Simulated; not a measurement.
For Ga2O3 (C2/m, No. 12), PBEsol (plane waves, PAW) gives:

cohesive energy: 5.19 eV/atom
band gap: 2.22 eV

### Question
What does r²SCAN (PAW) give for the same quantities?

### Answer

- cohesive energy: 4.93 eV/atom (falls by 0.26 eV/atom)
- band gap: 3.04 eV (rises by 0.82 eV)

For comparison: band gap 4.85 ± 0.1 eV (measured, room temperature, not corrected to a static lattice, ARPES, indirect, as cited; as tabulated in Mengle et al. (2016), arXiv:1902.02681).

Changes are worked out from the printed values.

Unless a cell is named, each level is at its own relaxed cell (PBEsol 10.56, r²SCAN 10.50 Å³/atom).

Levels without +SOC have no spin–orbit coupling; where heavier elements are present it shifts gaps, mostly down, and can invert bands. Density-functional gaps are differences of (generalised) Kohn–Sham levels.

Caveats: the relaxation could not lower the start's symmetry, so the cell can be a saddle point above a distorted one (PBEsol, r²SCAN). The program's density-functional and Hartree–Fock values are scalar-relativistic unless marked +SOC, with PAW data made under PBE.
